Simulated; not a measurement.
Pd (fcc (Cu type)): measured values beside static-lattice DFT from the program (plane waves, PAW), each functional on its own relaxed cell.

Basis and source of the measured values:
- a, V: static lattice; 0 K; static lattice: zero-point anharmonic expansion removed; as given in Daniel Mejia-Rodriguez, S. B. Trickey, Physical review. B. (2018), arXiv:1807.09216

| quantity | measured | LDA | PBE | PBE+D3(BJ) | PBEsol | r²SCAN | r²SCAN+D4 |
|---|---|---|---|---|---|---|---|
| a (Å) | 3.876 | 3.839 | 3.942 | 3.889 | 3.875 | 3.910 | … |
| V (Å³/atom) | 14.56 | 14.14 | 15.31 | 14.71 | 14.54 | 14.95 | … |

Problem. What belongs in the gaps?

Solution. 
- a (Å), r²SCAN+D4: 3.900
- V (Å³/atom), r²SCAN+D4: 14.82

Errors where the measurement is reduced to the static lattice: a: LDA -1.0 %, PBE 1.7 %, PBE+D3(BJ) 0.3 %, PBEsol 0.0 %, r²SCAN 0.9 %, r²SCAN+D4 0.6 %; V: LDA -2.9 %, PBE 5.2 %, PBE+D3(BJ) 1.0 %, PBEsol -0.1 %, r²SCAN 2.7 %, r²SCAN+D4 1.8 %.

All cells were relaxed under the symmetry of their starts (and spin orders); stability against distortions was not tested throughout. Named crystals with no word on spin ran without spin polarisation. Scalar-relativistic: spin–orbit coupling is off unless named, which matters more the heavier the elements.

Potentials: the earlier of the program's two PAW sets. The files were generated under PBE; for other functionals the program regenerates the frozen cores, and for LDA and PBEsol the local potential too.

The program is a plane-wave DFT code.
